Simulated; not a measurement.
**AlBH (doublet): wB97M-V, B2PLYP, RPA-PBE over vertical spin and charge gaps and displaced geometries, cc-pVDZ**

Aim: run AlBH (doublet) with these functionals over vertical spin and charge gaps and displaced geometries, and hold them against the top wave-function level at the same points.

The runs use an electronic-structure code, Gaussian basis; cc-pVDZ, all electrons in the functionals, frozen cores in the correlation of double hybrids and RPA.

To be run: wB97M-V, B2PLYP, RPA-PBE, at charge 0, doublet; charge 0, quartet; charge 1, singlet; charge 1, triplet; displaced geometry v1; displaced geometry v2.

24 further runs of the same task are left out: 2 for a known fault of the program, 8 that didn't finish, 14 set aside as unsound or not needed. Runs told in other sessions of the task aren't counted.

## Step 1: What is computed

The geometry is a PBE0/def2-TZVP stationary point (not a proven minimum).

3 atoms, charge 0, spin multiplicity 2.

Atoms are counted from 1 here; the program's logs count them from 0.

Bond lengths: B1–Al2 2.120 Å, B1–H3 1.196 Å. Angles: Al2–B1–H3 167.9°.

No dispersion term is added; wB97M-V holds VV10 nonlocal correlation.

The geometry shown and the zero of energy belong to the point charge 0, doublet. The yardstick, UCCSDT(Q), and other wave-function levels (R restricted, U unrestricted, valence and pair active spaces) come from earlier runs.

## Step 2: wB97M-V, charge 0, doublet

File in.yaml:

```yaml
crystal:
  periodic: [false, false, false]
  atoms:
    - {symbol: B, position_ang: [0.000000, -0.091982, 0.314337]}
    - {symbol: Al, position_ang: [0.000000, -0.033351, -1.805038]}
    - {symbol: H, position_ang: [0.000000, 0.125333, 1.490702]}
basis:
  gaussian: {orbitals: cc-pVDZ}
magnetization: {spin_polarized: true, initial_magnetization: 1}
hamiltonian: {xc: {name: wB97M-V}}
output: {orbitals: {seedname: orbitals}}
```

The run is started by

```sh
$ dft run in.yaml --threads 1 --pin off --events-out ev --progress --plain --max-ram 2393MiB
```

Standard output, cut to the lines that bear on the results:

```text
Functional definition: wB97M-V
  name "wB97M-V"
  cite "Mardirossian & Head-Gordon, J. Chem. Phys. 144, 214110 (2016) doi:10.1063/1.4952647"
  cite "Becke, J. Chem. Phys. 107, 8554 (1997) doi:10.1063/1.475007"
  cite "Vydrov & Van Voorhis, J. Chem. Phys. 133, 244103 (2010) doi:10.1063/1.3521275"
  # Of w^i u^j: cxij and so on, Table III.
[...]
  gx(w, u) = 1 - cx + cx01*u + cx10*w
  gss(w, u) = css00 + css04*u^4 + css10*w + css20*w^2 + css43*w^4*u^3
  gos(w, u) = cos00 + cos10*w + (cos20 + cos21*u)*w^2 + (cos60 + cos61*u)*w^6
[...]
      + integral(e_c_pw_mod_opposite_spin*gos(b97_w_opposite, b97_u_opposite)) + vv10(b, c)
359 factors; integrals over basis functions are off by at most 7.2e-4 eV
131 factors; integrals over basis functions are off by at most 9.8e-6 eV
[...]
mean field -7284.54135732 eV, -267.7019572419 hartree, gradient 3.9e-6 eV, S^2 0.752999; 4 other end points of the search recorded, 0 dependent functions left out
reference -7284.54139004 eV, -267.7019584445 hartree; 10, 9 occupied and 27, 28 virtual orbitals, 359 factors
Total energy: -7284.54139004 eV, -267.7019584445 hartree
```

Wall time 24 s (1 thread of Intel Xeon at 2.60GHz, shared host).

From the report: ⟨S²⟩ of the determinant 0.753 (pure doublet: 0.75).

## Step 3: wB97M-V, charge 0, quartet

Edit in.yaml of step 2 so:

```diff
@@ -8,4 +8,4 @@
   gaussian: {orbitals: cc-pVDZ}
-magnetization: {spin_polarized: true, initial_magnetization: 1}
+magnetization: {spin_polarized: true, initial_magnetization: 3}
 hamiltonian: {xc: {name: wB97M-V}}
-output: {orbitals: {seedname: orbitals}}
+output: {forces: true, orbitals: {seedname: orbitals}}
```

Launched as before.

Standard output, cut to the lines that bear on the results:

```text
Functional definition: wB97M-V
  name "wB97M-V"
  cite "Mardirossian & Head-Gordon, J. Chem. Phys. 144, 214110 (2016) doi:10.1063/1.4952647"
  cite "Becke, J. Chem. Phys. 107, 8554 (1997) doi:10.1063/1.475007"
  cite "Vydrov & Van Voorhis, J. Chem. Phys. 133, 244103 (2010) doi:10.1063/1.3521275"
  # Of w^i u^j: cxij and so on, Table III.
[...]
  gx(w, u) = 1 - cx + cx01*u + cx10*w
  gss(w, u) = css00 + css04*u^4 + css10*w + css20*w^2 + css43*w^4*u^3
  gos(w, u) = cos00 + cos10*w + (cos20 + cos21*u)*w^2 + (cos60 + cos61*u)*w^6
[...]
      + integral(e_c_pw_mod_opposite_spin*gos(b97_w_opposite, b97_u_opposite)) + vv10(b, c)
359 factors; integrals over basis functions are off by at most 7.2e-4 eV
131 factors; integrals over basis functions are off by at most 9.8e-6 eV
[...]
mean field -7283.95497634 eV, -267.6804081386 hartree, gradient 5.5e-5 eV, S^2 3.755121; 0 other end points of the search recorded, 0 dependent functions left out
[...]
reference -7283.95500776 eV, -267.6804092933 hartree; 11, 8 occupied and 26, 29 virtual orbitals, 359 factors
Total energy: -7283.95500776 eV, -267.6804092933 hartree
Atom 0 at     0.000000    -0.091982     0.314337 Å, force     0.000000     0.290222    -2.019300 eV/Å
Atom 1 at     0.000000    -0.033351    -1.805038 Å, force    -0.000000    -0.138570     2.038844 eV/Å
Atom 2 at     0.000000     0.125333     1.490702 Å, force    -0.000000    -0.151652    -0.019544 eV/Å
Dipole moment:     0.000000     0.032506    -0.458750 e Å
```

It took 3.6 s on 1 thread of Intel Xeon at 2.60GHz, shared host.

From the report: ⟨S²⟩ of the determinant 3.755 (pure quartet: 3.75).

From charge 0, doublet: +0.586 eV.

## Step 4: wB97M-V, charge 1, singlet

Edit in.yaml of step 3 so:

```diff
@@ -8,3 +8,4 @@
   gaussian: {orbitals: cc-pVDZ}
-magnetization: {spin_polarized: true, initial_magnetization: 3}
+total_charge: 1
+magnetization: {spin_polarized: true, initial_magnetization: 0}
 hamiltonian: {xc: {name: wB97M-V}}
```

The command is unchanged.

Standard output, cut to the lines that bear on the results:

```text
Functional definition: wB97M-V
  name "wB97M-V"
  cite "Mardirossian & Head-Gordon, J. Chem. Phys. 144, 214110 (2016) doi:10.1063/1.4952647"
  cite "Becke, J. Chem. Phys. 107, 8554 (1997) doi:10.1063/1.475007"
  cite "Vydrov & Van Voorhis, J. Chem. Phys. 133, 244103 (2010) doi:10.1063/1.3521275"
  # Of w^i u^j: cxij and so on, Table III.
[...]
  gx(w, u) = 1 - cx + cx01*u + cx10*w
  gss(w, u) = css00 + css04*u^4 + css10*w + css20*w^2 + css43*w^4*u^3
  gos(w, u) = cos00 + cos10*w + (cos20 + cos21*u)*w^2 + (cos60 + cos61*u)*w^6
[...]
      + integral(e_c_pw_mod_opposite_spin*gos(b97_w_opposite, b97_u_opposite)) + vv10(b, c)
359 factors; integrals over basis functions are off by at most 7.2e-4 eV
131 factors; integrals over basis functions are off by at most 9.8e-6 eV
[...]
mean field -7277.07584246 eV, -267.4276046314 hartree, gradient 2.4e-7 eV, S^2 0.116008; 5 other end points of the search recorded, 0 dependent functions left out
[...]
reference -7277.07587742 eV, -267.4276059160 hartree; 9, 9 occupied and 28, 28 virtual orbitals, 359 factors
Total energy: -7277.07587742 eV, -267.4276059160 hartree
Atom 0 at     0.000000    -0.091982     0.314337 Å, force     0.000000    -0.454980     2.978654 eV/Å
Atom 1 at     0.000000    -0.033351    -1.805038 Å, force    -0.000000     0.213426    -3.019421 eV/Å
Atom 2 at     0.000000     0.125333     1.490702 Å, force    -0.000000     0.241555     0.040767 eV/Å
Dipole moment:    -0.000000    -0.069758     0.630903 e Å
```

Wall time 13 s (1 thread of Intel Xeon at 2.60GHz, shared host).

From the report: ⟨S²⟩ of the determinant 0.116 (pure singlet: 0.00).

From charge 0, doublet: +7.466 eV.

## Step 5: wB97M-V, charge 1, triplet

Edit in.yaml of step 4 so:

```diff
@@ -9,4 +9,4 @@
 total_charge: 1
-magnetization: {spin_polarized: true, initial_magnetization: 0}
+magnetization: {spin_polarized: true, initial_magnetization: 2}
 hamiltonian: {xc: {name: wB97M-V}}
-output: {forces: true, orbitals: {seedname: orbitals}}
+output: {orbitals: {seedname: orbitals}}
```

Same command.

Standard output, cut to the lines that bear on the results:

```text
Functional definition: wB97M-V
  name "wB97M-V"
  cite "Mardirossian & Head-Gordon, J. Chem. Phys. 144, 214110 (2016) doi:10.1063/1.4952647"
  cite "Becke, J. Chem. Phys. 107, 8554 (1997) doi:10.1063/1.475007"
  cite "Vydrov & Van Voorhis, J. Chem. Phys. 133, 244103 (2010) doi:10.1063/1.3521275"
  # Of w^i u^j: cxij and so on, Table III.
[...]
  gx(w, u) = 1 - cx + cx01*u + cx10*w
  gss(w, u) = css00 + css04*u^4 + css10*w + css20*w^2 + css43*w^4*u^3
  gos(w, u) = cos00 + cos10*w + (cos20 + cos21*u)*w^2 + (cos60 + cos61*u)*w^6
[...]
      + integral(e_c_pw_mod_opposite_spin*gos(b97_w_opposite, b97_u_opposite)) + vv10(b, c)
359 factors; integrals over basis functions are off by at most 7.2e-4 eV
131 factors; integrals over basis functions are off by at most 9.8e-6 eV
[...]
mean field -7276.73814178 eV, -267.4151943600 hartree, gradient 2.2e-6 eV, S^2 2.004804; 2 other end points of the search recorded, 0 dependent functions left out
reference -7276.73817626 eV, -267.4151956272 hartree; 10, 8 occupied and 27, 29 virtual orbitals, 359 factors
Total energy: -7276.73817626 eV, -267.4151956272 hartree
```

Wall time 17 s (1 thread of Intel Xeon at 2.60GHz, shared host).

From the report: ⟨S²⟩ of the determinant 2.005 (pure triplet: 2.00).

From charge 0, doublet: +7.803 eV.

## Step 6: wB97M-V, displaced geometry v1

File in.yaml:

```yaml
crystal:
  periodic: [false, false, false]
  atoms:
    - {symbol: B, position_ang: [-0.015433, -0.100990, 0.335976]}
    - {symbol: Al, position_ang: [-0.016266, -0.058502, -1.794552]}
    - {symbol: H, position_ang: [0.031698, 0.159492, 1.458575]}
basis:
  gaussian: {orbitals: cc-pVDZ}
magnetization: {spin_polarized: true, initial_magnetization: 1}
hamiltonian: {xc: {name: wB97M-V}}
output: {forces: true, orbitals: {seedname: orbitals}}
```

The command is unchanged.

Standard output, cut to the lines that bear on the results:

```text
Functional definition: wB97M-V
  name "wB97M-V"
  cite "Mardirossian & Head-Gordon, J. Chem. Phys. 144, 214110 (2016) doi:10.1063/1.4952647"
  cite "Becke, J. Chem. Phys. 107, 8554 (1997) doi:10.1063/1.475007"
  cite "Vydrov & Van Voorhis, J. Chem. Phys. 133, 244103 (2010) doi:10.1063/1.3521275"
  # Of w^i u^j: cxij and so on, Table III.
[...]
  gx(w, u) = 1 - cx + cx01*u + cx10*w
  gss(w, u) = css00 + css04*u^4 + css10*w + css20*w^2 + css43*w^4*u^3
  gos(w, u) = cos00 + cos10*w + (cos20 + cos21*u)*w^2 + (cos60 + cos61*u)*w^6
[...]
      + integral(e_c_pw_mod_opposite_spin*gos(b97_w_opposite, b97_u_opposite)) + vv10(b, c)
359 factors; integrals over basis functions are off by at most 6.9e-4 eV
131 factors; integrals over basis functions are off by at most 1.0e-5 eV
[...]
mean field -7284.50778173 eV, -267.7007233619 hartree, gradient 8.0e-11 eV, S^2 0.753322; 5 other end points of the search recorded, 0 dependent functions left out
[...]
reference -7284.50781425 eV, -267.7007245568 hartree; 10, 9 occupied and 27, 28 virtual orbitals, 359 factors
Total energy: -7284.50781425 eV, -267.7007245568 hartree
Atom 0 at    -0.015433    -0.100990     0.335976 Å, force    -0.028170    -0.150380    -0.908839 eV/Å
Atom 1 at    -0.016266    -0.058502    -1.794552 Å, force    -0.010730    -0.053981    -0.493988 eV/Å
Atom 2 at     0.031698     0.159492     1.458575 Å, force     0.038899     0.204361     1.402827 eV/Å
Dipole moment:     0.005267     0.027130     0.214147 e Å
```

Wall time 34 s (1 thread of Intel Xeon at 2.60GHz, shared host).

From the report: ⟨S²⟩ of the determinant 0.753 (pure doublet: 0.75).

From charge 0, doublet: +0.034 eV.

## Step 7: wB97M-V, displaced geometry v2

File in.yaml:

```yaml
crystal:
  periodic: [false, false, false]
  atoms:
    - {symbol: B, position_ang: [0.084376, -0.086757, 0.309334]}
    - {symbol: Al, position_ang: [-0.080498, -0.019752, -1.798447]}
    - {symbol: H, position_ang: [-0.003878, 0.106508, 1.489113]}
basis:
  gaussian: {orbitals: cc-pVDZ}
magnetization: {spin_polarized: true, initial_magnetization: 1}
hamiltonian: {xc: {name: wB97M-V}}
output: {orbitals: {seedname: orbitals}}
```

The command is unchanged.

Standard output, cut to the lines that bear on the results:

```text
Functional definition: wB97M-V
  name "wB97M-V"
  cite "Mardirossian & Head-Gordon, J. Chem. Phys. 144, 214110 (2016) doi:10.1063/1.4952647"
  cite "Becke, J. Chem. Phys. 107, 8554 (1997) doi:10.1063/1.475007"
  cite "Vydrov & Van Voorhis, J. Chem. Phys. 133, 244103 (2010) doi:10.1063/1.3521275"
  # Of w^i u^j: cxij and so on, Table III.
[...]
  gx(w, u) = 1 - cx + cx01*u + cx10*w
  gss(w, u) = css00 + css04*u^4 + css10*w + css20*w^2 + css43*w^4*u^3
  gos(w, u) = cos00 + cos10*w + (cos20 + cos21*u)*w^2 + (cos60 + cos61*u)*w^6
[...]
      + integral(e_c_pw_mod_opposite_spin*gos(b97_w_opposite, b97_u_opposite)) + vv10(b, c)
359 factors; integrals over basis functions are off by at most 7.1e-4 eV
131 factors; integrals over basis functions are off by at most 1.0e-5 eV
[...]
mean field -7284.53469270 eV, -267.7017123219 hartree, gradient 4.4e-6 eV, S^2 0.753521; 3 other end points of the search recorded, 0 dependent functions left out
reference -7284.53472540 eV, -267.7017135237 hartree; 10, 9 occupied and 27, 28 virtual orbitals, 359 factors
Total energy: -7284.53472540 eV, -267.7017135237 hartree
```

Run time: 12 s. Hardware: 1 thread of Intel Xeon at 2.60GHz, shared host.

From the report: ⟨S²⟩ of the determinant 0.754 (pure doublet: 0.75).

From charge 0, doublet: +0.007 eV.

## Step 8: B2PLYP, charge 0, doublet

File in.yaml:

```yaml
crystal:
  periodic: [false, false, false]
  atoms:
    - {symbol: B, position_ang: [0.000000, -0.091982, 0.314337]}
    - {symbol: Al, position_ang: [0.000000, -0.033351, -1.805038]}
    - {symbol: H, position_ang: [0.000000, 0.125333, 1.490702]}
basis:
  gaussian: {orbitals: cc-pVDZ}
magnetization: {spin_polarized: true, initial_magnetization: 1}
hamiltonian: {xc: {name: B2PLYP}}
correlation: {electrons: outside_noble_gas}
```

Launched as before.

Standard output, cut to the lines that bear on the results:

```text
Functional definition: B2PLYP
  name "B2PLYP"
  cite "Grimme, J. Chem. Phys. 124, 034108 (2006) doi:10.1063/1.2148954"
  cite "Becke, Phys. Rev. A 38, 3098 (1988) doi:10.1103/PhysRevA.38.3098"
  cite "Lee, Yang & Parr, Phys. Rev. B 37, 785 (1988) doi:10.1103/PhysRevB.37.785"
[...]
359 factors; integrals over basis functions are off by at most 7.2e-4 eV
[...]
mean field -7280.29664177 eV, -267.5459668226 hartree, gradient 2.6e-9 eV, S^2 0.946004; 8 other end points of the search recorded, 0 dependent functions left out
6 core orbitals not correlated: weight in the atoms' cores, before any rotation towards them, 1.000 or more for the frozen orbitals, at most 0.000 for the correlated occupied ones
reference -7280.29676186 eV, -267.5459712359 hartree; 4, 3 occupied and 27, 28 virtual orbitals, 359 factors
second order -3.48545170 eV of doubles, -0.00000000 eV of singles
Total energy: -7281.23783382 eV, -267.5805549925 hartree
```

Run time: 11 s. Hardware: 1 thread of Intel Xeon at 2.60GHz, shared host.

From the report: ⟨S²⟩ of the determinant 0.946 (pure doublet: 0.75).

## Step 9: B2PLYP, charge 0, quartet

Edit in.yaml of step 8 so:

```diff
@@ -8,3 +8,3 @@
   gaussian: {orbitals: cc-pVDZ}
-magnetization: {spin_polarized: true, initial_magnetization: 1}
+magnetization: {spin_polarized: true, initial_magnetization: 3}
 hamiltonian: {xc: {name: B2PLYP}}
```

Same command.

Standard output, cut to the lines that bear on the results:

```text
Functional definition: B2PLYP
  name "B2PLYP"
  cite "Grimme, J. Chem. Phys. 124, 034108 (2006) doi:10.1063/1.2148954"
  cite "Becke, Phys. Rev. A 38, 3098 (1988) doi:10.1103/PhysRevA.38.3098"
  cite "Lee, Yang & Parr, Phys. Rev. B 37, 785 (1988) doi:10.1103/PhysRevB.37.785"
[...]
359 factors; integrals over basis functions are off by at most 7.2e-4 eV
[...]
mean field -7279.77597786 eV, -267.5268327770 hartree, gradient 7.7e-6 eV, S^2 3.760428; 2 other end points of the search recorded, 0 dependent functions left out
6 core orbitals not correlated: weight in the atoms' cores, before any rotation towards them, 1.000 or more for the frozen orbitals, at most 0.000 for the correlated occupied ones
reference -7279.77609877 eV, -267.5268372202 hartree; 5, 2 occupied and 26, 29 virtual orbitals, 359 factors
second order -3.85007627 eV of doubles, -0.00000000 eV of singles
Total energy: -7280.81561936 eV, -267.5650388974 hartree
```

It took 1.4 s on 1 thread of Intel Xeon at 2.60GHz, shared host.

From the report: ⟨S²⟩ of the determinant 3.760 (pure quartet: 3.75).

From charge 0, doublet: +0.422 eV.

## Step 10: B2PLYP, charge 1, singlet

Edit in.yaml of step 9 so:

```diff
@@ -8,3 +8,4 @@
   gaussian: {orbitals: cc-pVDZ}
-magnetization: {spin_polarized: true, initial_magnetization: 3}
+total_charge: 1
+magnetization: {spin_polarized: true, initial_magnetization: 0}
 hamiltonian: {xc: {name: B2PLYP}}
```

Launched as before.

Standard output, cut to the lines that bear on the results:

```text
Functional definition: B2PLYP
  name "B2PLYP"
  cite "Grimme, J. Chem. Phys. 124, 034108 (2006) doi:10.1063/1.2148954"
  cite "Becke, Phys. Rev. A 38, 3098 (1988) doi:10.1103/PhysRevA.38.3098"
  cite "Lee, Yang & Parr, Phys. Rev. B 37, 785 (1988) doi:10.1103/PhysRevB.37.785"
[...]
359 factors; integrals over basis functions are off by at most 7.2e-4 eV
[...]
mean field -7273.03082764 eV, -267.2789530784 hartree, gradient 1.4e-7 eV, S^2 0.601228; 8 other end points of the search recorded, 0 dependent functions left out
6 core orbitals not correlated: weight in the atoms' cores, before any rotation towards them, 1.000 or more for the frozen orbitals, at most 0.000 for the correlated occupied ones
reference -7273.03094823 eV, -267.2789575100 hartree; 3, 3 occupied and 28, 28 virtual orbitals, 359 factors
second order -2.83179161 eV of doubles, -0.00000000 eV of singles
Total energy: -7273.79553197 eV, -267.3070554440 hartree
```

Wall time 5.5 s (1 thread of Intel Xeon at 2.60GHz, shared host).

From the report: ⟨S²⟩ of the determinant 0.601 (pure singlet: 0.00). The determinant of B2PLYP (⟨S²⟩ 0.60) is far from a pure spin state, so its energy mixes those of several spin states; that is harmless only where they are near-degenerate.

From charge 0, doublet: +7.442 eV.

## Step 11: B2PLYP, charge 1, triplet

Edit in.yaml of step 10 so:

```diff
@@ -9,3 +9,3 @@
 total_charge: 1
-magnetization: {spin_polarized: true, initial_magnetization: 0}
+magnetization: {spin_polarized: true, initial_magnetization: 2}
 hamiltonian: {xc: {name: B2PLYP}}
```

The command is unchanged.

Standard output, cut to the lines that bear on the results:

```text
Functional definition: B2PLYP
  name "B2PLYP"
  cite "Grimme, J. Chem. Phys. 124, 034108 (2006) doi:10.1063/1.2148954"
  cite "Becke, Phys. Rev. A 38, 3098 (1988) doi:10.1103/PhysRevA.38.3098"
  cite "Lee, Yang & Parr, Phys. Rev. B 37, 785 (1988) doi:10.1103/PhysRevB.37.785"
[...]
359 factors; integrals over basis functions are off by at most 7.2e-4 eV
[...]
mean field -7272.83146577 eV, -267.2716266648 hartree, gradient 2.1e-6 eV, S^2 2.011381; 3 other end points of the search recorded, 0 dependent functions left out
6 core orbitals not correlated: weight in the atoms' cores, before any rotation towards them, 1.000 or more for the frozen orbitals, at most 0.000 for the correlated occupied ones
reference -7272.83158788 eV, -267.2716311521 hartree; 4, 2 occupied and 27, 29 virtual orbitals, 359 factors
second order -2.75000362 eV of doubles, -0.00000000 eV of singles
Total energy: -7273.57408885 eV, -267.2989175598 hartree
```

Wall time 4 s (1 thread of Intel Xeon at 2.60GHz, shared host).

From the report: ⟨S²⟩ of the determinant 2.011 (pure triplet: 2.00).

From charge 0, doublet: +7.664 eV.

## Step 12: B2PLYP, displaced geometry v1

File in.yaml:

```yaml
crystal:
  periodic: [false, false, false]
  atoms:
    - {symbol: B, position_ang: [-0.015433, -0.100990, 0.335976]}
    - {symbol: Al, position_ang: [-0.016266, -0.058502, -1.794552]}
    - {symbol: H, position_ang: [0.031698, 0.159492, 1.458575]}
basis:
  gaussian: {orbitals: cc-pVDZ}
magnetization: {spin_polarized: true, initial_magnetization: 1}
hamiltonian: {xc: {name: B2PLYP}}
correlation: {electrons: outside_noble_gas}
```

The command is unchanged.

Standard output, cut to the lines that bear on the results:

```text
Functional definition: B2PLYP
  name "B2PLYP"
  cite "Grimme, J. Chem. Phys. 124, 034108 (2006) doi:10.1063/1.2148954"
  cite "Becke, Phys. Rev. A 38, 3098 (1988) doi:10.1103/PhysRevA.38.3098"
  cite "Lee, Yang & Parr, Phys. Rev. B 37, 785 (1988) doi:10.1103/PhysRevB.37.785"
[...]
359 factors; integrals over basis functions are off by at most 6.9e-4 eV
[...]
mean field -7280.26639527 eV, -267.5448552843 hartree, gradient 5.4e-9 eV, S^2 0.931619; 8 other end points of the search recorded, 0 dependent functions left out
6 core orbitals not correlated: weight in the atoms' cores, before any rotation towards them, 1.000 or more for the frozen orbitals, at most 0.000 for the correlated occupied ones
reference -7280.26651509 eV, -267.5448596878 hartree; 4, 3 occupied and 27, 28 virtual orbitals, 359 factors
second order -3.47484641 eV of doubles, -0.00000000 eV of singles
Total energy: -7281.20472363 eV, -267.5793382154 hartree
```

Wall time 9 s (1 thread of Intel Xeon at 2.60GHz, shared host).

From the report: ⟨S²⟩ of the determinant 0.932 (pure doublet: 0.75).

From charge 0, doublet: +0.033 eV.

## Step 13: B2PLYP, displaced geometry v2

File in.yaml:

```yaml
crystal:
  periodic: [false, false, false]
  atoms:
    - {symbol: B, position_ang: [0.084376, -0.086757, 0.309334]}
    - {symbol: Al, position_ang: [-0.080498, -0.019752, -1.798447]}
    - {symbol: H, position_ang: [-0.003878, 0.106508, 1.489113]}
basis:
  gaussian: {orbitals: cc-pVDZ}
magnetization: {spin_polarized: true, initial_magnetization: 1}
hamiltonian: {xc: {name: B2PLYP}}
correlation: {electrons: outside_noble_gas}
```

Launched as before.

Standard output, cut to the lines that bear on the results:

```text
Functional definition: B2PLYP
  name "B2PLYP"
  cite "Grimme, J. Chem. Phys. 124, 034108 (2006) doi:10.1063/1.2148954"
  cite "Becke, Phys. Rev. A 38, 3098 (1988) doi:10.1103/PhysRevA.38.3098"
  cite "Lee, Yang & Parr, Phys. Rev. B 37, 785 (1988) doi:10.1103/PhysRevB.37.785"
[...]
359 factors; integrals over basis functions are off by at most 7.1e-4 eV
[...]
mean field -7280.29212517 eV, -267.5458008407 hartree, gradient 2.3e-6 eV, S^2 0.954699; 8 other end points of the search recorded, 0 dependent functions left out
6 core orbitals not correlated: weight in the atoms' cores, before any rotation towards them, 1.000 or more for the frozen orbitals, at most 0.000 for the correlated occupied ones
reference -7280.29224522 eV, -267.5458052526 hartree; 4, 3 occupied and 27, 28 virtual orbitals, 359 factors
second order -3.48183948 eV of doubles, -0.00000000 eV of singles
Total energy: -7281.23234188 eV, -267.5803531676 hartree
```

It took 9.5 s on 1 thread of Intel Xeon at 2.60GHz, shared host.

From the report: ⟨S²⟩ of the determinant 0.955 (pure doublet: 0.75).

From charge 0, doublet: +0.005 eV.

[end of part 1 of 2]
